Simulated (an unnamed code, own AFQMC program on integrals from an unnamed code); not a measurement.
# B₂SiH (sextet): quantum Monte Carlo beside coupled cluster, cc-pVDZ

How near does AFQMC come to the top of the ladder for B₂SiH (sextet)?

Computed with the unnamed code, Gaussian basis, and an in-house AFQMC program on its integrals; all values are calculated. Level: cc-pVDZ, frozen cores.

To be run: PBE (unrestricted); r2SCAN (unrestricted); PBE0 (unrestricted); B3LYP (unrestricted); wB97M-V (unrestricted); B2PLYP (unrestricted); CCSD(T) on UHF; CCSDT(Q) on UHF; CCSD(T) on UHF; MP2 on UHF; PBE (unrestricted); r2SCAN (unrestricted); PBE0 (unrestricted); B3LYP (unrestricted); wB97M-V (unrestricted); B2PLYP (unrestricted); Phaseless AFQMC, CISD trial on UHF.

1 further run of the same task is left out (it didn't finish).

**1. What is computed**

The geometry is a PBE0/def2-TZVP stationary point (not a proven minimum) of the parent state, kept for this charge and spin.

4 atoms, charge 0, spin multiplicity 6.

Atoms are counted from 1 here; the program's logs count them from 0.

Bond lengths: B1–B2 1.579 Å, B2–Si3 1.996 Å, B2–H4 1.210 Å. Angles: B1–B2–Si3 136.4°, B1–B2–H4 115.9°, Si3–B2–H4 107.7°.

**2. PBE (unrestricted)**

Input file in.yaml:

```yaml
crystal:
  periodic: [false, false, false]
  atoms:
    - {symbol: B, position_ang: [0.000000, -0.380732, 2.150191]}
    - {symbol: B, position_ang: [0.000000, 0.405618, 0.780388]}
    - {symbol: Si, position_ang: [0.000000, -0.067455, -1.159082]}
    - {symbol: H, position_ang: [0.000000, 1.612658, 0.864045]}
basis:
  gaussian: {orbitals: cc-pVDZ}
magnetization: {spin_polarized: true, initial_magnetization: 5}
hamiltonian: {xc: {name: PBE}}
output: {orbitals: {seedname: orbitals}}
```

The run is started by

```sh
> dft run in.yaml --threads 1 --pin off --events-out ev --progress --plain --max-ram 1843MiB
```

The program printed:

```text
Functional definition: PBE
  name "PBE"
  cite "Perdew, Burke & Ernzerhof, Phys. Rev. Lett. 77, 3865 (1996) doi:10.1103/PhysRevLett.77.3865"
  parent pbe
  parameter kappa = 0.804
  parameter beta = 0.06672455060314922
  exchange = pbe_x(kappa = kappa, mu = beta*pi^2/3)
  correlation = pbe_c(beta = beta)
604 factors; their error is unknown
mean field evaluation 1: about -9223.1377 eV, gradient 2.8e1 eV
mean field evaluation 2: about -9165.2795 eV, gradient 7.5e1 eV
mean field evaluation 4: about -9231.0073 eV, gradient 6.6e0 eV
mean field evaluation 8: about -9231.4600 eV, gradient 1.8e-1 eV
mean field evaluation 16: about -9231.4313 eV, gradient 6.8e-5 eV
mean field evaluation 32: about -9231.4313 eV, gradient 5.5e-6 eV
mean field -9231.43131101 eV, -339.2488433906 hartree, gradient 2.8e-5 eV, S^2 8.753949; 6 other end points of the search recorded, 0 dependent functions left out
reference -9231.43134381 eV, -339.2488445960 hartree; 15, 10 occupied and 36, 41 virtual orbitals, 604 factors
Total energy: -9231.43134381 eV, -339.2488445960 hartree
```

It took 2.7 s on 1 thread of Intel Xeon Platinum 8375C at 2.90GHz (Ice Lake), shared host; peak memory 0.36 GiB.

From the report: ⟨S²⟩ of the determinant 8.754 (pure sextet: 8.75).

**3. r2SCAN (unrestricted)**

Changes to in.yaml since step 2:

```diff
@@ -10,3 +10,2 @@
 magnetization: {spin_polarized: true, initial_magnetization: 5}
-hamiltonian: {xc: {name: PBE}}
-output: {orbitals: {seedname: orbitals}}
+hamiltonian: {xc: {name: r2SCAN}}
```

Launched as before.

The program printed:

```text
Functional definition: r2SCAN
  name "r2SCAN"
  cite "Furness, Kaplan, Ning, Perdew & Sun, J. Phys. Chem. Lett. 11, 8208 (2020) doi:10.1021/acs.jpclett.0c02405"
  cite "Furness, Kaplan, Ning, Perdew & Sun, J. Phys. Chem. Lett. 11, 9248 (2020) doi:10.1021/acs.jpclett.0c03077"
  parent r2scan
  parameter k0 = 0.174
  parameter k1 = 0.065
  parameter a1 = 4.9479
  exchange = r2scan_x(k0 = k0, k1 = k1, a1 = a1)
  correlation = r2scan_c
604 factors; their error is unknown
mean field evaluation 1: about -9230.2449 eV, gradient 2.4e1 eV
mean field evaluation 2: about -9198.2005 eV, gradient 5.8e1 eV
mean field evaluation 4: about -9236.1662 eV, gradient 4.8e0 eV
mean field evaluation 8: about -9236.4058 eV, gradient 1.7e-1 eV
mean field evaluation 16: about -9236.3769 eV, gradient 1.1e-4 eV
mean field evaluation 32: about -9234.0143 eV, gradient 9.7e0 eV
mean field -9236.37691434 eV, -339.4305909610 hartree, gradient 3.1e-5 eV, S^2 8.756511; 5 other end points of the search recorded, 0 dependent functions left out
reference -9236.37692546 eV, -339.4305913696 hartree; 15, 10 occupied and 36, 41 virtual orbitals, 604 factors
Total energy: -9236.37692546 eV, -339.4305913696 hartree
```

It took 5.5 s on 1 thread of Intel Xeon Platinum 8375C at 2.90GHz (Ice Lake), shared host; peak memory 0.36 GiB.

From the report: ⟨S²⟩ of the determinant 8.757 (pure sextet: 8.75).

**4. PBE0 (unrestricted)**

Changes to in.yaml since step 3:

```diff
@@ -10,2 +10,3 @@
 magnetization: {spin_polarized: true, initial_magnetization: 5}
-hamiltonian: {xc: {name: r2SCAN}}
+hamiltonian: {xc: {name: PBE0}}
+output: {orbitals: {seedname: orbitals}}
```

Launched as before.

The program printed:

```text
Functional definition: PBE0
  name "PBE0"
  cite "Adamo & Barone, J. Chem. Phys. 110, 6158 (1999) doi:10.1063/1.478522"
  cite "Perdew, Burke & Ernzerhof, Phys. Rev. Lett. 77, 3865 (1996) doi:10.1103/PhysRevLett.77.3865"
  parent pbe
  parameter a = 0.25
  parameter kappa = 0.804
  parameter beta = 0.06672455060314922
  exchange = (1 - a)*pbe_x(kappa = kappa, mu = beta*pi^2/3) + a*exact_x
  correlation = pbe_c(beta = beta)
493 factors; integrals over basis functions are off by at most 1.2e-3 eV
mean field evaluation 1: about -9229.9664 eV, gradient 1.7e1 eV
mean field evaluation 2: about -9228.6650 eV, gradient 2.0e1 eV
mean field evaluation 4: about -9232.4570 eV, gradient 5.3e-1 eV
mean field evaluation 8: about -9232.5562 eV, gradient 1.5e-1 eV
mean field evaluation 16: about -9232.5571 eV, gradient 6.4e-4 eV
mean field -9232.55708357 eV, -339.2902147691 hartree, gradient 5.2e-5 eV, S^2 8.754777; 1 other end points of the search recorded, 0 dependent functions left out
reference -9232.55710820 eV, -339.2902156745 hartree; 15, 10 occupied and 36, 41 virtual orbitals, 493 factors
Total energy: -9232.55710820 eV, -339.2902156745 hartree
```

Run time: 1.6 s. Hardware: 1 thread of Intel Xeon Platinum 8375C at 2.90GHz (Ice Lake), shared host; peak memory 0.36 GiB.

From the report: ⟨S²⟩ of the determinant 8.755 (pure sextet: 8.75).

**5. B3LYP (unrestricted)**

Changes to in.yaml since step 4:

```diff
@@ -10,3 +10,2 @@
 magnetization: {spin_polarized: true, initial_magnetization: 5}
-hamiltonian: {xc: {name: PBE0}}
-output: {orbitals: {seedname: orbitals}}
+hamiltonian: {xc: {name: B3LYP}}
```

Same command.

The program printed, shortened:

```text
Functional definition: B3LYP
  name "B3LYP"
  cite "Stephens, Devlin, Chabalowski & Frisch, J. Phys. Chem. 98, 11623 (1994) doi:10.1021/j100096a001"
  cite "Becke, Phys. Rev. A 38, 3098 (1988) doi:10.1103/PhysRevA.38.3098"
  cite "Lee, Yang & Parr, Phys. Rev. B 37, 785 (1988) doi:10.1103/PhysRevB.37.785"
  cite "Vosko, Wilk & Nusair, Can. J. Phys. 58, 1200 (1980) doi:10.1139/p80-159"
[...]
493 factors; integrals over basis functions are off by at most 1.2e-3 eV
[...]
mean field -9238.19912922 eV, -339.4975561225 hartree, gradient 1.7e-5 eV, S^2 8.753609; 1 other end points of the search recorded, 0 dependent functions left out
reference -9238.19932824 eV, -339.4975634365 hartree; 15, 10 occupied and 36, 41 virtual orbitals, 493 factors
Total energy: -9238.19932824 eV, -339.4975634365 hartree
```

It took 1.7 s on 1 thread of Intel Xeon Platinum 8375C at 2.90GHz (Ice Lake), shared host; peak memory 0.36 GiB.

From the report: ⟨S²⟩ of the determinant 8.754 (pure sextet: 8.75).

**6. wB97M-V (unrestricted)**

Changes to in.yaml since step 5:

```diff
@@ -10,2 +10,3 @@
 magnetization: {spin_polarized: true, initial_magnetization: 5}
-hamiltonian: {xc: {name: B3LYP}}
+hamiltonian: {xc: {name: wB97M-V}}
+output: {orbitals: {seedname: orbitals}}
```

The command is unchanged.

The program printed, shortened:

```text
Functional definition: wB97M-V
  name "wB97M-V"
  cite "Mardirossian & Head-Gordon, J. Chem. Phys. 144, 214110 (2016) doi:10.1063/1.4952647"
  cite "Becke, J. Chem. Phys. 107, 8554 (1997) doi:10.1063/1.475007"
  cite "Vydrov & Van Voorhis, J. Chem. Phys. 133, 244103 (2010) doi:10.1063/1.3521275"
  # Of w^i u^j: cxij and so on, Table III.
[...]
  gx(w, u) = 1 - cx + cx01*u + cx10*w
  gss(w, u) = css00 + css04*u^4 + css10*w + css20*w^2 + css43*w^4*u^3
  gos(w, u) = cos00 + cos10*w + (cos20 + cos21*u)*w^2 + (cos60 + cos61*u)*w^6
[...]
      + integral(e_c_pw_mod_opposite_spin*gos(b97_w_opposite, b97_u_opposite)) + vv10(b, c)
493 factors; integrals over basis functions are off by at most 1.2e-3 eV
175 factors; integrals over basis functions are off by at most 6.4e-6 eV
[...]
mean field -9236.09741916 eV, -339.4203197026 hartree, gradient 2.9e-5 eV, S^2 8.754834; 1 other end points of the search recorded, 0 dependent functions left out
reference -9236.09745170 eV, -339.4203208982 hartree; 15, 10 occupied and 36, 41 virtual orbitals, 493 factors
Total energy: -9236.09745170 eV, -339.4203208982 hartree
```

It took 5.5 s on 1 thread of Intel Xeon Platinum 8375C at 2.90GHz (Ice Lake), shared host; peak memory 0.36 GiB.

From the report: ⟨S²⟩ of the determinant 8.755 (pure sextet: 8.75).

**7. B2PLYP (unrestricted)**

Changes to in.yaml since step 6:

```diff
@@ -10,3 +10,3 @@
 magnetization: {spin_polarized: true, initial_magnetization: 5}
-hamiltonian: {xc: {name: wB97M-V}}
-output: {orbitals: {seedname: orbitals}}
+hamiltonian: {xc: {name: B2PLYP}}
+correlation: {electrons: outside_noble_gas}
```

Launched as before.

The program printed, shortened:

```text
Functional definition: B2PLYP
  name "B2PLYP"
  cite "Grimme, J. Chem. Phys. 124, 034108 (2006) doi:10.1063/1.2148954"
  cite "Becke, Phys. Rev. A 38, 3098 (1988) doi:10.1103/PhysRevA.38.3098"
  cite "Lee, Yang & Parr, Phys. Rev. B 37, 785 (1988) doi:10.1103/PhysRevB.37.785"
[...]
493 factors; integrals over basis functions are off by at most 1.2e-3 eV
[...]
mean field -9230.94852765 eV, -339.2311014295 hartree, gradient 3.1e-6 eV, S^2 8.755492; 2 other end points of the search recorded, 0 dependent functions left out
7 core orbitals not correlated: weight in the atoms' cores, before any rotation towards them, 1.000 or more for the frozen orbitals, at most 0.000 for the correlated occupied ones
reference -9230.94865382 eV, -339.2311060662 hartree; 8, 3 occupied and 36, 41 virtual orbitals, 493 factors
second order -5.65469461 eV of doubles, -0.00000000 eV of singles
Total energy: -9232.47542136 eV, -339.2872137386 hartree
```

It took 1.9 s on 1 thread of Intel Xeon Platinum 8375C at 2.90GHz (Ice Lake), shared host; peak memory 0.36 GiB.

From the report: ⟨S²⟩ of the determinant 8.755 (pure sextet: 8.75).

**8. CCSD(T) on UHF**

Changes to in.yaml since step 7:

```diff
@@ -10,3 +10,2 @@
 magnetization: {spin_polarized: true, initial_magnetization: 5}
-hamiltonian: {xc: {name: B2PLYP}}
-correlation: {electrons: outside_noble_gas}
+correlation: {method: ccsd_t, electrons: outside_noble_gas, hamiltonian_folder: ham}
```

Same command.

The program printed, shortened:

```text
Functional definition: HF
  name "HF"
  cite "Fock, Z. Phys. 61, 126 (1930) doi:10.1007/BF01340294"
  parent pbe
[...]
493 factors; integrals over basis functions are off by at most 1.2e-3 eV
[...]
mean field -9215.13219634 eV, -338.6498619746 hartree, gradient 2.1e-6 eV, S^2 8.757943; 9 other end points of the search recorded, 0 dependent functions left out
determinant -9215.13219634 eV, -338.6498619746 hartree, with singles and doubles -9220.42795599 eV, -338.8444775520 hartree
determinant -9213.97588554 eV, -338.6073683365 hartree, with singles and doubles -9219.40281952 eV, -338.8068044816 hartree
determinant -9213.28725467 eV, -338.5820616189 hartree, with singles and doubles -9218.78191515 eV, -338.7839866668 hartree
determinant -9213.28429194 eV, -338.5819527402 hartree, with singles and doubles -9218.78807405 eV, -338.7842130024 hartree
7 core orbitals not correlated: weight in the atoms' cores, before any rotation towards them, 1.000 or more for the frozen orbitals, at most 0.000 for the correlated occupied ones
reference -9215.13219634 eV, -338.6498619746 hartree; 8, 3 occupied and 36, 41 virtual orbitals, 493 factors
second order -4.23009970 eV of doubles, -0.00000000 eV of singles
cycle   1  -5.29615029 eV  change   -3.9e-4 eV  update   1.2e-3
[...]
cycle   8  -5.29665654 eV  change    4.9e-6 eV  update   7.5e-6
perturbative correction -0.20926665 eV, -0.0076904074 hartree
Total energy: -9220.63811953 eV, -338.8522009198 hartree
```

It took 6 s on 1 thread of Intel Xeon Platinum 8375C at 2.90GHz (Ice Lake), shared host; peak memory 0.36 GiB.

From the report: ⟨S²⟩ of the determinant 8.758 (pure sextet: 8.75); correlation -5.5059 eV; T1 0.034; largest double amplitude 0.05.

This run also writes the integrals to the folder ham.

**9. CCSDT(Q) on UHF**

Changes to in.yaml since step 8:

```diff
@@ -10,2 +10,2 @@
 magnetization: {spin_polarized: true, initial_magnetization: 5}
-correlation: {method: ccsd_t, electrons: outside_noble_gas, hamiltonian_folder: ham}
+correlation: {method: ccsdt_q, electrons: outside_noble_gas}
```

The command is unchanged.

The program printed, shortened:

```text
Functional definition: HF
  name "HF"
  cite "Fock, Z. Phys. 61, 126 (1930) doi:10.1007/BF01340294"
  parent pbe
[...]
954 factors; integrals over basis functions are off by at most 1.6e-7 eV
[...]
mean field -9215.13222396 eV, -338.6498629895 hartree, gradient 3.3e-6 eV, S^2 8.757943; 9 other end points of the search recorded, 0 dependent functions left out
determinant -9215.13222396 eV, -338.6498629895 hartree, with singles and doubles -9220.42797246 eV, -338.8444781573 hartree
determinant -9213.97591446 eV, -338.6073693994 hartree, with singles and doubles -9219.40284167 eV, -338.8068052956 hartree
determinant -9213.28728497 eV, -338.5820627321 hartree, with singles and doubles -9218.78194197 eV, -338.7839876524 hartree
determinant -9213.28432143 eV, -338.5819538241 hartree, with singles and doubles -9218.78809972 eV, -338.7842139458 hartree
7 core orbitals not correlated: weight in the atoms' cores, before any rotation towards them, 1.000 or more for the frozen orbitals, at most 0.000 for the correlated occupied ones
reference -9215.13222396 eV, -338.6498629895 hartree; 8, 3 occupied and 36, 41 virtual orbitals, 954 factors
second order -4.23010256 eV of doubles, -0.00000000 eV of singles
cycle   1  -4.92002923 eV  change   -6.9e-1 eV  update   8.9e-2
[...]
cycle  21  -5.55670612 eV  change    2.3e-7 eV  update   9.0e-7
perturbative correction -0.01353937 eV, -0.0004975628 hartree
Total energy: -9220.70246945 eV, -338.8545657356 hartree
```

Wall time 40 s (1 thread of Intel Xeon Platinum 8375C at 2.90GHz (Ice Lake), shared host); peak memory 0.44 GiB.

From the report: ⟨S²⟩ of the determinant 8.758 (pure sextet: 8.75); correlation -5.5702 eV; T1 0.038; largest double amplitude 0.06.

**10. CCSD(T) on UHF**

Changes to in.yaml since step 9:

```diff
@@ -8,4 +8,4 @@
 basis:
-  gaussian: {orbitals: cc-pVDZ}
+  gaussian: {orbitals: def2-TZVPP}
 magnetization: {spin_polarized: true, initial_magnetization: 5}
-correlation: {method: ccsdt_q, electrons: outside_noble_gas}
+correlation: {method: ccsd_t, electrons: outside_noble_gas}
```

Launched as before.

The program printed, shortened:

```text
Functional definition: HF
  name "HF"
  cite "Fock, Z. Phys. 61, 126 (1930) doi:10.1007/BF01340294"
  parent pbe
[...]
712 factors; integrals over basis functions are off by at most 1.4e-3 eV
[...]
mean field -9215.48733871 eV, -338.6629132161 hartree, gradient 2.0e-6 eV, S^2 8.759264; 8 other end points of the search recorded, 0 dependent functions left out
determinant -9215.48733871 eV, -338.6629132161 hartree, with singles and doubles -9221.80159756 eV, -338.8949579489 hartree
determinant -9214.35026361 eV, -338.6211264769 hartree, with singles and doubles -9220.81129793 eV, -338.8585651087 hartree
determinant -9213.69660101 eV, -338.5971048191 hartree, with singles and doubles -9220.22958700 eV, -338.8371876261 hartree
determinant -9213.60529604 eV, -338.5937494236 hartree, with singles and doubles -9220.19822091 eV, -338.8360349435 hartree
determinant -9212.10316835 eV, -338.5385472491 hartree, with singles and doubles -9218.35860772 eV, -338.7684304060 hartree
7 core orbitals not correlated: weight in the atoms' cores, before any rotation towards them, 1.000 or more for the frozen orbitals, at most 0.000 for the correlated occupied ones
reference -9215.48733871 eV, -338.6629132161 hartree; 8, 3 occupied and 103, 108 virtual orbitals, 712 factors
second order -5.23498000 eV of doubles, -0.00000000 eV of singles
cycle   1  -6.22393761 eV  change   -4.3e-1 eV  update   2.4e-2
[...]
cycle  11  -6.25948912 eV  change    4.9e-7 eV  update   1.1e-5
perturbative correction -0.32014267 eV, -0.0117650260 hartree
Total energy: -9222.06697050 eV, -338.9047102245 hartree
```

Run time: 32 s. Hardware: 1 thread of Intel Xeon Platinum 8375C at 2.90GHz (Ice Lake), shared host; peak memory 0.69 GiB.

From the report: ⟨S²⟩ of the determinant 8.759 (pure sextet: 8.75); correlation -6.5796 eV; T1 0.035; largest double amplitude 0.05.

**11. MP2 on UHF**

Changes to in.yaml since step 10:

```diff
@@ -8,4 +8,4 @@
 basis:
-  gaussian: {orbitals: def2-TZVPP}
+  gaussian: {orbitals: "def2-QZVPP.json"}
 magnetization: {spin_polarized: true, initial_magnetization: 5}
-correlation: {method: ccsd_t, electrons: outside_noble_gas}
+correlation: {method: mp2, electrons: outside_noble_gas}
```

Same command.

The program printed:

```text
Functional definition: HF
  name "HF"
  cite "Fock, Z. Phys. 61, 126 (1930) doi:10.1007/BF01340294"
  parent pbe
  exchange = exact_x
  correlation = 0
1283 factors; integrals over basis functions are off by at most 1.0e-3 eV
mean field evaluation 1: about -9213.2807 eV, gradient 1.3e1 eV
mean field evaluation 2: about -9213.2859 eV, gradient 1.3e1 eV
mean field evaluation 4: about -9215.3986 eV, gradient 3.0e0 eV
mean field evaluation 8: about -9215.7484 eV, gradient 3.7e-1 eV
mean field evaluation 16: about -9215.0029 eV, gradient 4.0e0 eV
mean field evaluation 32: about -9214.6980 eV, gradient 6.9e-1 eV
mean field -9215.75516043 eV, -338.6727554826 hartree, gradient 1.5e-6 eV, S^2 8.759438; 6 other end points of the search recorded, 0 dependent functions left out
7 core orbitals not correlated: weight in the atoms' cores, before any rotation towards them, 1.000 or more for the frozen orbitals, at most 0.000 for the correlated occupied ones
reference -9215.75516043 eV, -338.6727554826 hartree; 8, 3 occupied and 199, 204 virtual orbitals, 1283 factors
second order -5.60481736 eV of doubles, -0.00000000 eV of singles
Total energy: -9221.35997779 eV, -338.8787287216 hartree
```

It took 24 s on 1 thread of Intel Xeon Platinum 8375C at 2.90GHz (Ice Lake), shared host; peak memory 0.5 GiB.

From the report: ⟨S²⟩ of the determinant 8.759 (pure sextet: 8.75).

**12. PBE (unrestricted)**

Changes to in.yaml since step 11:

```diff
@@ -8,4 +8,5 @@
 basis:
-  gaussian: {orbitals: "def2-QZVPP.json"}
+  gaussian: {orbitals: def2-TZVP}
 magnetization: {spin_polarized: true, initial_magnetization: 5}
-correlation: {method: mp2, electrons: outside_noble_gas}
+hamiltonian: {xc: {name: PBE}}
+output: {orbitals: {seedname: orbitals}}
```

The command is unchanged.

The program printed:

```text
Functional definition: PBE
  name "PBE"
  cite "Perdew, Burke & Ernzerhof, Phys. Rev. Lett. 77, 3865 (1996) doi:10.1103/PhysRevLett.77.3865"
  parent pbe
  parameter kappa = 0.804
  parameter beta = 0.06672455060314922
  exchange = pbe_x(kappa = kappa, mu = beta*pi^2/3)
  correlation = pbe_c(beta = beta)
634 factors; their error is unknown
mean field evaluation 1: about -9220.3967 eV, gradient 3.5e1 eV
mean field evaluation 2: about -9114.7189 eV, gradient 9.6e1 eV
mean field evaluation 4: about -9231.0559 eV, gradient 9.2e0 eV
mean field evaluation 8: about -9231.9014 eV, gradient 1.0e-1 eV
mean field evaluation 16: about -9231.8910 eV, gradient 3.7e-5 eV
mean field evaluation 32: about -9230.9552 eV, gradient 1.6e-1 eV
mean field -9231.89099448 eV, -339.2657364468 hartree, gradient 4.3e-5 eV, S^2 8.754470; 8 other end points of the search recorded, 0 dependent functions left out
reference -9231.89103421 eV, -339.2657379069 hartree; 15, 10 occupied and 90, 95 virtual orbitals, 634 factors
Total energy: -9231.89103421 eV, -339.2657379069 hartree
```

It took 6.5 s on 1 thread of Intel Xeon Platinum 8375C at 2.90GHz (Ice Lake), shared host; peak memory 0.36 GiB.

From the report: ⟨S²⟩ of the determinant 8.754 (pure sextet: 8.75).

**13. r2SCAN (unrestricted)**

Changes to in.yaml since step 12:

```diff
@@ -10,3 +10,2 @@
 magnetization: {spin_polarized: true, initial_magnetization: 5}
-hamiltonian: {xc: {name: PBE}}
-output: {orbitals: {seedname: orbitals}}
+hamiltonian: {xc: {name: r2SCAN}}
```

The command is unchanged.

The program printed:

```text
Functional definition: r2SCAN
  name "r2SCAN"
  cite "Furness, Kaplan, Ning, Perdew & Sun, J. Phys. Chem. Lett. 11, 8208 (2020) doi:10.1021/acs.jpclett.0c02405"
  cite "Furness, Kaplan, Ning, Perdew & Sun, J. Phys. Chem. Lett. 11, 9248 (2020) doi:10.1021/acs.jpclett.0c03077"
  parent r2scan
  parameter k0 = 0.174
  parameter k1 = 0.065
  parameter a1 = 4.9479
  exchange = r2scan_x(k0 = k0, k1 = k1, a1 = a1)
  correlation = r2scan_c
634 factors; their error is unknown
mean field evaluation 1: about -9227.5893 eV, gradient 3.1e1 eV
mean field evaluation 2: about -9168.9371 eV, gradient 8.0e1 eV
mean field evaluation 4: about -9236.3892 eV, gradient 6.4e0 eV
mean field evaluation 8: about -9236.7991 eV, gradient 8.7e-2 eV
mean field evaluation 16: about -9236.7876 eV, gradient 3.3e-4 eV
mean field evaluation 32: about -9235.7524 eV, gradient 1.6e-1 eV
mean field -9236.78756732 eV, -339.4456821796 hartree, gradient 4.3e-5 eV, S^2 8.757298; 5 other end points of the search recorded, 0 dependent functions left out
reference -9236.78758276 eV, -339.4456827468 hartree; 15, 10 occupied and 90, 95 virtual orbitals, 634 factors
Total energy: -9236.78758276 eV, -339.4456827468 hartree
```

Wall time 13 s (1 thread of Intel Xeon Platinum 8375C at 2.90GHz (Ice Lake), shared host); peak memory 0.36 GiB.

From the report: ⟨S²⟩ of the determinant 8.757 (pure sextet: 8.75).

[end of part 1 of 2]
